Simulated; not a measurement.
1T (CdI2-type) TiSe2 (undistorted form, which takes a superstructure on cooling) was calculated with r²SCAN (plane waves, PAW).

Settings: plane-wave cutoff 500 eV, 18×18×8 k mesh (along the axes of the cell as run), Fermi–Dirac smearing 0.05 eV, no spin polarisation, scalar-relativistic PAW data made under PBE.

Computed at the level's own relaxed cell.

Q: Predict the equilibrium volume per atom, lattice parameter a and lattice parameter c.

A: 
- equilibrium volume per atom: 23.11 Å³/atom
- lattice parameter a: 3.561 Å
- lattice parameter c: 6.312 Å

Measured, for comparison: lattice constant a 3.536 Å (temperature not stated, no zero-point or thermal correction; as tabulated in Björkman (2014), arXiv:1406.2436); lattice parameter c 5.996 Å (temperature not stated, zero-point anharmonic expansion removed (computed with revB86b-DF2); no thermal correction; as tabulated in Björkman (2014), arXiv:1406.2436). Computed (rounded) less measured: lattice constant a +0.7 %, lattice parameter c +5.3 %.

Note: the cell comes from a level without a dispersion term, which matters for the spacing of layers, chains or molecules; the cell has widely spaced layers and the level no dispersion term, so their spacing and the moduli can rest on weak binding.

The computed numbers hold no vibrational or temperature effects.

Computing time: about 5 core-minutes (a rough figure).
